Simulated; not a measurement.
# AlBH₂ (singlet): the correlation ladder at scale of all distances = 1.099, cc-pVDZ

How much of the correlation energy of AlBH₂ (singlet) does each wave-function method recover here?

Program: an electronic-structure code, Gaussian basis. Level of theory: cc-pVDZ, core rule «outside noble gas», up to 6 orbitals frozen. These are calculated values, not measurements.

Plan: UHF; CCSD(T) on RHF; CCSD(T) on UHF; BCCD(T) on RHF; CISD; CCSDT(Q) on RHF; CCSDT(Q) on UHF; CASSCF and MRCISD+Q, 2 electrons in 2 orbitals; CASSCF and NEVPT2, 2 electrons in 2 orbitals; CASSCF and MRCISD+Q, 8 electrons in 10 orbitals; CASSCF and MRCISD+Q(relaxed), 8 electrons in 10 orbitals; CASSCF and NEVPT2, 8 electrons in 10 orbitals.

13 further runs of the same task are left out: 1 for a mislabelled method, 10 that didn't finish, 2 set aside as unsound or not needed.

## (1) What is computed

The geometry derives from a PBE0/def2-TZVP stationary point (not a proven minimum). All distances are scaled together.

4 atoms, charge 0, spin multiplicity 1.

Atoms are counted from 1 here; the program's logs count them from 0.

Bond lengths: B1–Al2 2.462 Å, B1–H3 1.325 Å, B1–H4 1.325 Å. Angles: Al2–B1–H3 123.6°, Al2–B1–H4 123.6°, H3–B1–H4 112.9°.

In the tables R marks a restricted determinant and U an unrestricted one; 'valence' is the active space of 8 electrons in 10 orbitals; 'pair' is the active space of 2 electrons in 2 orbitals; energies count from the table's Hartree-Fock row.

## (2) UHF

in.yaml reads:

```yaml
crystal:
  periodic: [false, false, false]
  atoms:
    - {symbol: B, position_ang: [0.000000, 0.000000, 1.631779]}
    - {symbol: Al, position_ang: [0.000000, 0.000000, -0.830477]}
    - {symbol: H, position_ang: [0.000000, 1.104473, 2.364412]}
    - {symbol: H, position_ang: [0.000000, -1.104473, 2.364412]}
basis:
  gaussian: {orbitals: cc-pVDZ}
magnetization: {spin_polarized: true, initial_magnetization: 0}
hamiltonian: {xc: hf}
output: {orbitals: {seedname: orbitals}}
```

On the command line:

```console
$ dft run in.yaml --threads 1 --pin off --events-out ev --progress --plain --max-ram 2393MiB
```

The log of the run:

```text
Functional definition: HF
  name "HF"
  cite "Fock, Z. Phys. 61, 126 (1930) doi:10.1007/BF01340294"
  parent pbe
  exchange = exact_x
  correlation = 0
401 factors; integrals over basis functions are off by at most 1.1e-3 eV
mean field evaluation 1: about -7282.7273 eV, gradient 7.3e0 eV
mean field evaluation 2: about -7282.7382 eV, gradient 7.4e0 eV
mean field evaluation 4: about -7283.5824 eV, gradient 7.0e-1 eV
mean field evaluation 8: about -7283.5925 eV, gradient 9.4e-4 eV
mean field evaluation 16: about -7283.5987 eV, gradient 3.0e-1 eV
mean field evaluation 32: about -7283.6408 eV, gradient 6.1e-1 eV
mean field evaluation 64: about -7283.6045 eV, gradient 3.2e-1 eV
mean field evaluation 96: about -7282.4461 eV, gradient 3.7e0 eV
mean field evaluation 128: about -7283.5925 eV, gradient 1.0e-2 eV
mean field -7283.67959813 eV, -267.6702881760 hartree, gradient 1.4e-5 eV, S^2 0.486961; 7 other end points of the search recorded, 0 dependent functions left out
reference -7283.67959813 eV, -267.6702881760 hartree; 10, 10 occupied and 32, 32 virtual orbitals, 401 factors
Total energy: -7283.67959813 eV, -267.6702881760 hartree
```

Wall time 0.81 s (1 thread of Arm Neoverse V2, shared host).

From the report: ⟨S²⟩ of the determinant 0.487 (pure singlet: 0.00).

The unrestricted solution breaks the spin symmetry, so the restricted determinant is unstable here.

## (3) CCSD(T) on RHF

Edit in.yaml of step 2 so:

```diff
@@ -9,4 +9,4 @@
   gaussian: {orbitals: cc-pVDZ}
-magnetization: {spin_polarized: true, initial_magnetization: 0}
-hamiltonian: {xc: hf}
-output: {orbitals: {seedname: orbitals}}
+magnetization: {spin_polarized: false}
+correlation: {method: ccsd_t, electrons: outside_noble_gas}
+output: {forces: true}
```

Same command.

The log of the run:

```text
Functional definition: HF
  name "HF"
  cite "Fock, Z. Phys. 61, 126 (1930) doi:10.1007/BF01340294"
  parent pbe
  exchange = exact_x
  correlation = 0
401 factors; integrals over basis functions are off by at most 1.1e-3 eV
mean field evaluation 1: about -7282.7383 eV, gradient 1.0e1 eV
mean field evaluation 2: about -7282.7384 eV, gradient 1.0e1 eV
mean field evaluation 4: about -7283.5834 eV, gradient 9.9e-1 eV
mean field evaluation 8: about -7283.5925 eV, gradient 3.9e-4 eV
mean field evaluation 16: about -7283.5925 eV, gradient 1.3e-6 eV
mean field -7283.59249696 eV, -267.6670872668 hartree, gradient 1.3e-6 eV, S^2 0.000000; 0 other end points of the search recorded, 0 dependent functions left out; unrestricted orbitals would lower it
6 core orbitals not correlated: weight in the atoms' cores, before any rotation towards them, 1.000 or more for the frozen orbitals, at most 0.000 for the correlated occupied ones
reference -7283.59249696 eV, -267.6670872668 hartree; 4, 4 occupied and 32, 32 virtual orbitals, 401 factors
second order -3.44836235 eV of doubles, -0.00000000 eV of singles
cycle   1  -4.16246414 eV  change   -7.1e-1 eV  update   8.0e-2
cycle   2  -4.48339128 eV  change   -3.2e-1 eV  update   3.4e-2
cycle   3  -4.49755423 eV  change   -1.4e-2 eV  update   9.5e-3
cycle   4  -4.49863521 eV  change   -1.1e-3 eV  update   3.4e-3
cycle   5  -4.49864043 eV  change   -5.2e-6 eV  update   1.7e-3
cycle   6  -4.49821517 eV  change    4.3e-4 eV  update   8.7e-4
cycle   7  -4.49845286 eV  change   -2.4e-4 eV  update   3.8e-4
cycle   8  -4.49866124 eV  change   -2.1e-4 eV  update   1.3e-4
cycle   9  -4.49863114 eV  change    3.0e-5 eV  update   4.5e-5
cycle  10  -4.49863163 eV  change   -4.9e-7 eV  update   2.0e-5
cycle  11  -4.49862857 eV  change    3.1e-6 eV  update   7.8e-6
cycle  12  -4.49862871 eV  change   -1.4e-7 eV  update   2.2e-6
cycle  13  -4.49862878 eV  change   -7.3e-8 eV  update   8.2e-7
perturbative correction -0.11065707 eV, -0.0040665723 hartree
the calculation of the forces begins
mean field evaluation 32: about -7283.5927 eV, gradient 1.4e-2 eV
Total energy: -7288.20178281 eV, -267.8364753977 hartree
Atom 0 at     0.000000     0.000000     1.631779 Å, force     0.000000     0.000000     0.920952 eV/Å
Atom 1 at     0.000000     0.000000    -0.830477 Å, force    -0.000000     0.000000     1.019009 eV/Å
Atom 2 at     0.000000     1.104473     2.364412 Å, force    -0.000000    -1.517954    -0.969981 eV/Å
Atom 3 at     0.000000    -1.104473     2.364412 Å, force    -0.000000     1.517954    -0.969981 eV/Å
Dipole moment:     0.000000     0.000000    -0.175980 e Å
```

Run time: 0.69 s. Hardware: 1 thread of Arm Neoverse V2, shared host.

From the report: correlation -4.6093 eV; T1 0.013; largest double amplitude 0.08.

## (4) CCSD(T) on UHF

Edit in.yaml of step 3 so:

```diff
@@ -9,3 +9,3 @@
   gaussian: {orbitals: cc-pVDZ}
-magnetization: {spin_polarized: false}
+magnetization: {spin_polarized: true, initial_magnetization: 0}
 correlation: {method: ccsd_t, electrons: outside_noble_gas}
```

Same command.

The log of the run:

```text
Functional definition: HF
  name "HF"
  cite "Fock, Z. Phys. 61, 126 (1930) doi:10.1007/BF01340294"
  parent pbe
  exchange = exact_x
  correlation = 0
401 factors; integrals over basis functions are off by at most 1.1e-3 eV
mean field evaluation 1: about -7282.7273 eV, gradient 7.3e0 eV
mean field evaluation 2: about -7282.7382 eV, gradient 7.4e0 eV
mean field evaluation 4: about -7283.5824 eV, gradient 7.0e-1 eV
mean field evaluation 8: about -7283.5925 eV, gradient 9.4e-4 eV
mean field evaluation 16: about -7283.5987 eV, gradient 3.0e-1 eV
mean field evaluation 32: about -7283.6407 eV, gradient 6.3e-1 eV
mean field evaluation 64: about -7283.6434 eV, gradient 6.9e-1 eV
mean field evaluation 96: about -7283.6796 eV, gradient 3.7e-6 eV
mean field evaluation 128: about -7282.1614 eV, gradient 1.9e-2 eV
mean field evaluation 160: about -7278.8528 eV, gradient 9.3e0 eV
mean field evaluation 192: about -7282.7602 eV, gradient 1.5e-4 eV
mean field evaluation 224: about -7279.9469 eV, gradient 6.3e0 eV
mean field evaluation 256: about -7282.7601 eV, gradient 3.3e-2 eV
mean field evaluation 288: about -7282.8482 eV, gradient 7.1e0 eV
mean field evaluation 320: about -7283.5925 eV, gradient 7.5e-4 eV
mean field evaluation 352: about -7282.7261 eV, gradient 6.7e-1 eV
mean field evaluation 384: about -7280.1772 eV, gradient 5.7e-1 eV
mean field -7283.67959813 eV, -267.6702881760 hartree, gradient 3.7e-6 eV, S^2 0.486961; 13 other end points of the search recorded, 0 dependent functions left out
determinant -7283.67959813 eV, -267.6702881760 hartree, with singles and doubles -7288.03624385 eV, -267.8303919532 hartree
determinant -7282.76021076 eV, -267.6365013133 hartree, with singles and doubles -7286.94501102 eV, -267.7902898864 hartree
determinant -7282.16140701 eV, -267.6144956814 hartree, with singles and doubles -7286.14022203 eV, -267.7607144362 hartree
determinant -7280.75649616 eV, -267.5628661599 hartree, with singles and doubles -7284.67804850 eV, -267.7069805502 hartree
determinant -7280.18635438 eV, -267.5419138359 hartree, with singles and doubles -7284.85444602 eV, -267.7134630395 hartree
determinant -7283.59249696 eV, -267.6670872668 hartree, with singles and doubles -7288.09120154 eV, -267.8324116110 hartree
6 core orbitals not correlated: weight in the atoms' cores, before any rotation towards them, 1.000 or more for the frozen orbitals, at most 0.000 for the correlated occupied ones
reference -7283.67959813 eV, -267.6702881760 hartree; 4, 4 occupied and 32, 32 virtual orbitals, 401 factors
second order -3.20771760 eV of doubles, -0.00000000 eV of singles
cycle   1  -4.35961572 eV  change   -3.0e-3 eV  update   1.1e-2
cycle   2  -4.36491930 eV  change   -5.3e-3 eV  update   9.6e-3
cycle   3  -4.37289643 eV  change   -8.0e-3 eV  update   7.9e-3
cycle   4  -4.38102803 eV  change   -8.1e-3 eV  update   5.6e-3
cycle   5  -4.39188527 eV  change   -1.1e-2 eV  update   3.5e-3
cycle   6  -4.39941437 eV  change   -7.5e-3 eV  update   1.7e-3
cycle   7  -4.40165749 eV  change   -2.2e-3 eV  update   8.2e-4
cycle   8  -4.40116334 eV  change    4.9e-4 eV  update   4.1e-4
cycle   9  -4.40106188 eV  change    1.0e-4 eV  update   1.5e-4
cycle  10  -4.40113822 eV  change   -7.6e-5 eV  update   6.8e-5
cycle  11  -4.40121399 eV  change   -7.6e-5 eV  update   3.0e-5
cycle  12  -4.40125118 eV  change   -3.7e-5 eV  update   1.3e-5
cycle  13  -4.40125238 eV  change   -1.2e-6 eV  update   5.2e-6
cycle  14  -4.40125005 eV  change    2.3e-6 eV  update   2.8e-6
cycle  15  -4.40124986 eV  change    1.9e-7 eV  update   1.4e-6
cycle  16  -4.40124951 eV  change    3.4e-7 eV  update   6.1e-7
cycle  17  -4.40124951 eV  change    4.0e-9 eV  update   3.2e-7
cycle  18  -4.40124954 eV  change   -2.6e-8 eV  update   1.8e-7
perturbative correction -0.11462032 eV, -0.0042122189 hartree
the calculation of the forces begins
Total energy: -7288.19546798 eV, -267.8362433320 hartree
Atom 0 at     0.000000     0.000000     1.631779 Å, force     0.000000    -0.000000     0.923619 eV/Å
Atom 1 at     0.000000     0.000000    -0.830477 Å, force    -0.000000     0.000000     0.999208 eV/Å
Atom 2 at     0.000000     1.104473     2.364412 Å, force    -0.000000    -1.520523    -0.961414 eV/Å
Atom 3 at     0.000000    -1.104473     2.364412 Å, force    -0.000000     1.520523    -0.961414 eV/Å
Dipole moment:     0.000000    -0.000000    -0.166935 e Å
```

Run time: 4.1 s. Hardware: 1 thread of Arm Neoverse V2, shared host.

From the report: ⟨S²⟩ of the determinant 0.487 (pure singlet: 0.00); correlation -4.5159 eV; T1 0.109; largest double amplitude 0.09.

## (5) BCCD(T) on RHF

Edit in.yaml of step 4 so:

```diff
@@ -9,4 +9,3 @@
   gaussian: {orbitals: cc-pVDZ}
-magnetization: {spin_polarized: true, initial_magnetization: 0}
-correlation: {method: ccsd_t, electrons: outside_noble_gas}
-output: {forces: true}
+magnetization: {spin_polarized: false}
+correlation: {method: bccd_t, electrons: outside_noble_gas}
```

Same command.

The log of the run:

```text
Functional definition: HF
  name "HF"
  cite "Fock, Z. Phys. 61, 126 (1930) doi:10.1007/BF01340294"
  parent pbe
  exchange = exact_x
  correlation = 0
401 factors; integrals over basis functions are off by at most 1.1e-3 eV
mean field evaluation 1: about -7282.7383 eV, gradient 1.0e1 eV
mean field evaluation 2: about -7282.7384 eV, gradient 1.0e1 eV
mean field evaluation 4: about -7283.5834 eV, gradient 9.9e-1 eV
mean field evaluation 8: about -7283.5925 eV, gradient 3.9e-4 eV
mean field evaluation 16: about -7283.5925 eV, gradient 1.3e-6 eV
mean field -7283.59249696 eV, -267.6670872668 hartree, gradient 1.3e-6 eV, S^2 0.000000; 0 other end points of the search recorded, 0 dependent functions left out; unrestricted orbitals would lower it
6 core orbitals not correlated: weight in the atoms' cores, before any rotation towards them, 1.000 or more for the frozen orbitals, at most 0.000 for the correlated occupied ones
reference -7283.59249696 eV, -267.6670872668 hartree; 4, 4 occupied and 32, 32 virtual orbitals, 401 factors
second order -3.44836235 eV of doubles, -0.00000000 eV of singles
cycle   1  -4.16926423 eV  change   -7.2e-1 eV  update   8.0e-2
cycle   2  -4.48141226 eV  change   -3.1e-1 eV  update   3.4e-2
cycle   3  -4.49482591 eV  change   -1.3e-2 eV  update   9.7e-3
cycle   4  -4.49512466 eV  change   -3.0e-4 eV  update   3.6e-3
cycle   5  -4.49534270 eV  change   -2.2e-4 eV  update   1.7e-3
cycle   6  -4.49501665 eV  change    3.3e-4 eV  update   9.0e-4
cycle   7  -4.49518137 eV  change   -1.6e-4 eV  update   4.1e-4
cycle   8  -4.49545755 eV  change   -2.8e-4 eV  update   1.4e-4
cycle   9  -4.49542161 eV  change    3.6e-5 eV  update   4.7e-5
cycle  10  -4.49541990 eV  change    1.7e-6 eV  update   2.0e-5
cycle  11  -4.49541477 eV  change    5.1e-6 eV  update   8.0e-6
perturbative correction -0.11408080 eV, -0.0041923922 hartree
Total energy: -7288.20199253 eV, -267.8364831047 hartree
```

Run time: 0.42 s. Hardware: 1 thread of Arm Neoverse V2, shared host.

From the report: correlation -4.6095 eV; largest double amplitude 0.08.

## (6) CISD

Edit in.yaml of step 5 so:

```diff
@@ -9,3 +9,2 @@
   gaussian: {orbitals: cc-pVDZ}
-magnetization: {spin_polarized: false}
-correlation: {method: bccd_t, electrons: outside_noble_gas}
+correlation: {active_space: {ras: {orbitals: [4, 0, 32], electrons: 8, max_holes: 2, max_particles: 2}, fixed_orbitals: true}}
```

Same command.

The log of the run:

```text
Functional definition: HF
  name "HF"
  cite "Fock, Z. Phys. 61, 126 (1930) doi:10.1007/BF01340294"
  parent pbe
  exchange = exact_x
  correlation = 0
401 factors; integrals over basis functions are off by at most 1.1e-3 eV
mean field evaluation 1: about -7282.7383 eV, gradient 1.0e1 eV
mean field evaluation 2: about -7282.7384 eV, gradient 1.0e1 eV
mean field evaluation 4: about -7283.5834 eV, gradient 9.9e-1 eV
mean field evaluation 8: about -7283.5925 eV, gradient 3.9e-4 eV
mean field -7283.59249696 eV, -267.6670872668 hartree, gradient 1.3e-6 eV, S^2 0.000000; 0 other end points of the search recorded, 0 dependent functions left out
reference -7283.59249696 eV, -267.6670872668 hartree; 10, 10 occupied and 32, 32 virtual orbitals, 401 factors
state -7287.73817233 eV, -267.8194380267 hartree
Total energy: -7287.73817233 eV, -267.8194380267 hartree
```

It took 0.75 s on 1 thread of Arm Neoverse V2, shared host.

From the report: 6,489 determinants.

## (7) CCSDT(Q) on RHF

Edit in.yaml of step 6 so:

```diff
@@ -9,2 +9,3 @@
   gaussian: {orbitals: cc-pVDZ}
-correlation: {active_space: {ras: {orbitals: [4, 0, 32], electrons: 8, max_holes: 2, max_particles: 2}, fixed_orbitals: true}}
+magnetization: {spin_polarized: false}
+correlation: {method: ccsdt_q, electrons: outside_noble_gas}
```

The command is unchanged.

The log of the run:

```text
Functional definition: HF
  name "HF"
  cite "Fock, Z. Phys. 61, 126 (1930) doi:10.1007/BF01340294"
  parent pbe
  exchange = exact_x
  correlation = 0
780 factors; integrals over basis functions are off by at most 2.3e-7 eV
mean field evaluation 1: about -7282.7383 eV, gradient 1.0e1 eV
mean field evaluation 2: about -7282.7384 eV, gradient 1.0e1 eV
mean field evaluation 4: about -7283.5835 eV, gradient 9.9e-1 eV
mean field evaluation 8: about -7283.5925 eV, gradient 4.3e-4 eV
mean field evaluation 16: about -7283.5925 eV, gradient 1.7e-6 eV
mean field -7283.59249880 eV, -267.6670873348 hartree, gradient 1.7e-6 eV, S^2 0.000000; 0 other end points of the search recorded, 0 dependent functions left out; unrestricted orbitals would lower it
6 core orbitals not correlated: weight in the atoms' cores, before any rotation towards them, 1.000 or more for the frozen orbitals, at most 0.000 for the correlated occupied ones
reference -7283.59249880 eV, -267.6670873348 hartree; 4, 4 occupied and 32, 32 virtual orbitals, 780 factors
second order -3.44840421 eV of doubles, -0.00000000 eV of singles
cycle   1  -4.16247056 eV  change   -7.1e-1 eV  update   8.5e-2
cycle   2  -4.60829496 eV  change   -4.5e-1 eV  update   4.0e-2
cycle   3  -4.63414935 eV  change   -2.6e-2 eV  update   1.2e-2
cycle   4  -4.63546312 eV  change   -1.3e-3 eV  update   6.0e-3
cycle   5  -4.63574835 eV  change   -2.9e-4 eV  update   3.1e-3
cycle   6  -4.63500043 eV  change    7.5e-4 eV  update   2.1e-3
cycle   7  -4.63520799 eV  change   -2.1e-4 eV  update   1.3e-3
cycle   8  -4.63637492 eV  change   -1.2e-3 eV  update   7.0e-4
cycle   9  -4.63649466 eV  change   -1.2e-4 eV  update   2.9e-4
cycle  10  -4.63624102 eV  change    2.5e-4 eV  update   1.4e-4
cycle  11  -4.63620064 eV  change    4.0e-5 eV  update   6.9e-5
cycle  12  -4.63621313 eV  change   -1.2e-5 eV  update   3.3e-5
cycle  13  -4.63625081 eV  change   -3.8e-5 eV  update   1.6e-5
cycle  14  -4.63626620 eV  change   -1.5e-5 eV  update   6.8e-6
cycle  15  -4.63626702 eV  change   -8.1e-7 eV  update   3.2e-6
cycle  16  -4.63626514 eV  change    1.9e-6 eV  update   1.8e-6
cycle  17  -4.63626392 eV  change    1.2e-6 eV  update   8.5e-7
cycle  18  -4.63626363 eV  change    2.9e-7 eV  update   4.9e-7
perturbative correction -0.00585975 eV, -0.0002153418 hartree
Total energy: -7288.23462219 eV, -267.8376822225 hartree
```

It took 2.3 s on 1 thread of Arm Neoverse V2, shared host.

From the report: correlation -4.6421 eV; T1 0.013; largest double amplitude 0.09.

## (8) CCSDT(Q) on UHF

Edit in.yaml of step 7 so:

```diff
@@ -9,3 +9,3 @@
   gaussian: {orbitals: cc-pVDZ}
-magnetization: {spin_polarized: false}
+magnetization: {spin_polarized: true, initial_magnetization: 0}
 correlation: {method: ccsdt_q, electrons: outside_noble_gas}
```

Same command.

The log of the run:

```text
Functional definition: HF
  name "HF"
  cite "Fock, Z. Phys. 61, 126 (1930) doi:10.1007/BF01340294"
  parent pbe
  exchange = exact_x
  correlation = 0
780 factors; integrals over basis functions are off by at most 2.3e-7 eV
mean field evaluation 1: about -7282.7282 eV, gradient 7.3e0 eV
mean field evaluation 2: about -7282.7384 eV, gradient 7.4e0 eV
mean field evaluation 4: about -7283.5826 eV, gradient 7.0e-1 eV
mean field evaluation 8: about -7283.5925 eV, gradient 7.2e-4 eV
mean field evaluation 16: about -7283.5987 eV, gradient 3.0e-1 eV
mean field evaluation 32: about -7283.6407 eV, gradient 6.2e-1 eV
mean field evaluation 64: about -7283.6445 eV, gradient 6.8e-1 eV
mean field evaluation 96: about -7283.6706 eV, gradient 3.9e-1 eV
mean field evaluation 128: about -7282.1614 eV, gradient 1.9e-2 eV
mean field evaluation 160: about -7278.8956 eV, gradient 9.2e0 eV
mean field evaluation 192: about -7278.6576 eV, gradient 9.2e0 eV
mean field evaluation 224: about -7279.9473 eV, gradient 6.3e0 eV
mean field evaluation 256: about -7282.7601 eV, gradient 3.5e-2 eV
mean field evaluation 288: about -7281.7238 eV, gradient 4.6e0 eV
mean field evaluation 320: about -7282.0762 eV, gradient 1.9e0 eV
mean field evaluation 352: about -7282.7511 eV, gradient 2.9e-1 eV
mean field evaluation 384: about -7280.1774 eV, gradient 5.7e-1 eV
mean field -7283.67960457 eV, -267.6702884127 hartree, gradient 3.8e-6 eV, S^2 0.486971; 13 other end points of the search recorded, 0 dependent functions left out
determinant -7283.67960457 eV, -267.6702884127 hartree, with singles and doubles -7288.03624115 eV, -267.8303918539 hartree
determinant -7282.76022166 eV, -267.6365017140 hartree, with singles and doubles -7286.94501415 eV, -267.7902900012 hartree
determinant -7282.16141472 eV, -267.6144959645 hartree, with singles and doubles -7286.14022246 eV, -267.7607144523 hartree
determinant -7280.75651494 eV, -267.5628668501 hartree, with singles and doubles -7284.67805992 eV, -267.7069809700 hartree
determinant -7280.18635285 eV, -267.5419137796 hartree, with singles and doubles -7284.85444526 eV, -267.7134630116 hartree
determinant -7283.59249880 eV, -267.6670873348 hartree, with singles and doubles -7288.09120594 eV, -267.8324117726 hartree
6 core orbitals not correlated: weight in the atoms' cores, before any rotation towards them, 1.000 or more for the frozen orbitals, at most 0.000 for the correlated occupied ones
reference -7283.67960457 eV, -267.6702884127 hartree; 4, 4 occupied and 32, 32 virtual orbitals, 780 factors
second order -3.20774503 eV of doubles, -0.00000000 eV of singles
cycle   1  -3.88211176 eV  change   -6.7e-1 eV  update   8.8e-2
cycle   2  -4.32357228 eV  change   -4.4e-1 eV  update   5.2e-2
cycle   3  -4.40086348 eV  change   -7.7e-2 eV  update   3.3e-2
cycle   4  -4.44109561 eV  change   -4.0e-2 eV  update   2.6e-2
cycle   5  -4.47047119 eV  change   -2.9e-2 eV  update   1.9e-2
cycle   6  -4.49903287 eV  change   -2.9e-2 eV  update   1.5e-2
cycle   7  -4.52111200 eV  change   -2.2e-2 eV  update   1.0e-2
cycle   8  -4.53983562 eV  change   -1.9e-2 eV  update   6.9e-3
cycle   9  -4.54403915 eV  change   -4.2e-3 eV  update   4.2e-3
cycle  10  -4.54672000 eV  change   -2.7e-3 eV  update   2.3e-3
cycle  11  -4.54748258 eV  change   -7.6e-4 eV  update   1.1e-3
cycle  12  -4.54776273 eV  change   -2.8e-4 eV  update   6.0e-4
cycle  13  -4.54816064 eV  change   -4.0e-4 eV  update   2.7e-4
cycle  14  -4.54803664 eV  change    1.2e-4 eV  update   1.5e-4
cycle  15  -4.54797519 eV  change    6.1e-5 eV  update   8.5e-5
cycle  16  -4.54788785 eV  change    8.7e-5 eV  update   4.9e-5
cycle  17  -4.54787024 eV  change    1.8e-5 eV  update   2.9e-5
cycle  18  -4.54787209 eV  change   -1.8e-6 eV  update   1.8e-5
cycle  19  -4.54787948 eV  change   -7.4e-6 eV  update   1.1e-5
cycle  20  -4.54787876 eV  change    7.2e-7 eV  update   6.0e-6
cycle  21  -4.54787801 eV  change    7.6e-7 eV  update   3.3e-6
cycle  22  -4.54787882 eV  change   -8.1e-7 eV  update   1.9e-6
cycle  23  -4.54788000 eV  change   -1.2e-6 eV  update   1.0e-6
cycle  24  -4.54788079 eV  change   -8.0e-7 eV  update   5.0e-7
cycle  25  -4.54788118 eV  change   -3.9e-7 eV  update   2.5e-7
perturbative correction -0.00662856 eV, -0.0002435950 hartree
Total energy: -7288.23411431 eV, -267.8376635584 hartree
```

It took 15 s on 1 thread of Arm Neoverse V2, shared host.

From the report: ⟨S²⟩ of the determinant 0.487 (pure singlet: 0.00); correlation -4.5545 eV; T1 0.118; largest double amplitude 0.10.

(Part 1 of 2 ends here.)
